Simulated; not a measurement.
# AlH3 (singlet): trial inputs and their diagnosis at distance Al1–H3 = 1.437 Å

3 inputs are run for AlH3 (singlet) as typed; the log has to tell whether the result can be used and what must change.

Method: the settings change from run to run; program: unnamed code, Gaussian basis.

21 further runs of the same task are left out: 9 for a known fault of the program, 9 that didn't finish, 3 set aside as unsound or not needed.

### Step 1. The system

The geometry derives from a PBE0/def2-TZVP stationary point (not a proven minimum). One bond is set to the value named and the two fragments are kept rigid.

4 atoms, charge 0, spin multiplicity 1.

Atoms are counted from 1 here; the program's logs count them from 0.

Bond lengths: Al1–H2 1.586 Å, Al1–H3 1.437 Å, Al1–H4 1.586 Å. Angles: H2–Al1–H3 120.0°, H2–Al1–H4 120.0°, H3–Al1–H4 120.0°.

### Step 2. Try 1

in.yaml reads:

```yaml
crystal:
  periodic: [false, false, false]
  atoms:
    - {symbol: Al, position_ang: [-0.002541, 0.004306, -0.000009]}
    - {symbol: H, position_ang: [1.583235, 0.019357, -0.000092]}
    - {symbol: H, position_ang: [-0.732820, 1.241907, -0.002537]}
    - {symbol: H, position_ang: [-0.782395, -1.376538, 0.002864]}
basis:
  gaussian: {orbitals: def2-mTZVP}
magnetization: {spin_polarized: true, initial_magnetization: 1}
hamiltonian: {xc: {name: PBE}, pseudopotentials: {relativity: scalar}}
correlation: {method: ccsdt, electrons: outside_noble_gas}
accuracy: high
output: {forces: true}
```

Launch:

```
$ dft run in.yaml --threads 1 --pin off --events-out ev --progress --plain --max-ram 2393MiB
```

The log of the run:

```text
Error: a molecule whose nuclei and cores have a total charge of 16 cannot have a net charge of 0 together with 1 unpaired electrons
```

Wall time 0.03 s (1 thread of Arm Neoverse V2, shared host).

Diagnosis: The run was refused. The number of unpaired electrons doesn't fit the electron count. Cure: make charge and initial_magnetization agree.

### Step 3. Try 2

in.yaml reads:

```yaml
crystal:
  periodic: [false, false, false]
  atoms:
    - {symbol: Al, position_ang: [-0.002541, 0.004306, -0.000009]}
    - {symbol: H, position_ang: [1.583235, 0.019357, -0.000092]}
    - {symbol: H, position_ang: [-0.732820, 1.241907, -0.002537]}
    - {symbol: H, position_ang: [-0.782395, -1.376538, 0.002864]}
basis:
  gaussian: {orbitals: STO-3G}
magnetization: {spin_polarized: false, initial_magnetization: 6}
correlation: {method: ccsdt_q_b, electrons: outside_noble_gas, diis_vectors: 12}
output: {forces: true}
```

The command is unchanged.

The log of the run (excerpt; [...] marks lines left out):

```text
Functional definition: HF
  name "HF"
  cite "Fock, Z. Phys. 61, 126 (1930) doi:10.1007/BF01340294"
  parent pbe
[...]
181 factors; integrals over basis functions are off by at most 2.3e-8 eV
[...]
mean field -6519.92399898 eV, -239.6027875993 hartree, gradient 2.1e-6 eV, S^2 12.000000; 3 other end points of the search recorded, 0 dependent functions left out
[...]
determinant -6519.92399898 eV, -239.6027875993 hartree, with singles and doubles -6519.92399902 eV, -239.6027876008 hartree
determinant -6518.42492810 eV, -239.5476977605 hartree, with singles and doubles -6518.42492813 eV, -239.5476977616 hartree
5 core orbitals not correlated: weight in the atoms' cores, before any rotation towards them, 0.999 or more for the frozen orbitals, at most 0.000 for the correlated occupied ones
reference -6519.92399898 eV, -239.6027875993 hartree; 6, 0 occupied and 1, 7 virtual orbitals, 181 factors
second order 0.00000000 eV of doubles, -0.00000003 eV of singles
cycle   1  -0.00000004 eV  change   -9.0e-9 eV  update   8.5e-6
[...]
cycle   3  -0.00000005 eV  change  -4.3e-12 eV  update   1.2e-7
perturbative correction 0.00000000 eV, 0.0000000000 hartree
[...]
Total energy: -6519.92399902 eV, -239.6027876010 hartree
Atom 0 at    -0.002541     0.004306    -0.000009 Å, force    -4.875639     8.262731    -0.016878 eV/Å
Atom 1 at     1.583235     0.019357    -0.000092 Å, force    12.990559    -2.557838     0.004848 eV/Å
Atom 2 at    -0.732820     1.241907    -0.002537 Å, force    -4.073375     6.903136    -0.014101 eV/Å
Atom 3 at    -0.782395    -1.376538     0.002864 Å, force    -4.041544   -12.608030     0.026131 eV/Å
Dipole moment:    -0.058963     0.099924    -0.000204 e Å
```

Wall time 0.81 s (1 thread of Arm Neoverse V2, shared host).

What is wrong: The run converged, which proves nothing about the input. Far too many unpaired electrons are asked for. Its energy belongs to the state of multiplicity 7, not to the singlet that was meant. Cure: set initial_magnetization to that of the wanted state.

### Step 4. Try 3

in.yaml reads:

```yaml
crystal:
  periodic: [false, false, false]
  atoms:
    - {symbol: Al, position_ang: [-0.002541, 0.004306, -0.000009]}
    - {symbol: H, position_ang: [1.583235, 0.019357, -0.000092]}
    - {symbol: H, position_ang: [-0.732820, 1.241907, -0.002537]}
    - {symbol: H, position_ang: [-0.782395, -1.376538, 0.002864]}
basis:
  gaussian: {orbitals: cc-pVDZ}
magnetization: {spin_polarized: false}
correlation: {method: fic_mrcisd_q, electrons: valence}
accuracy: high
```

Same command.

The log of the run:

```text
Error: this correlation method needs an active space: name one as the reference
```

Run time: 0.03 s. Hardware: 1 thread of Arm Neoverse V2, shared host.

What is wrong: The run was refused. This method needs an active space and has none. Fix: add an active_space block.

### Step 5. How the runs ended

```csv
try,level,ended,cause,time
1,CCSDT/def2-mTZVP,refused,the number of unpaired electrons doesn't fit the electron count,0.03 s
2,CCSDT(Q)/B on ROHF/STO-3G,converged,far too many unpaired electrons are asked for,0.81 s
3,'fic_mrcisd_q'/cc-pVDZ,refused,this method needs an active space and has none,0.03 s
```

2 refused, 1 converged. The input that converges on a wrong geometry or spin is the dangerous one: no error points at it, so geometry and ⟨S²⟩ have to be checked.
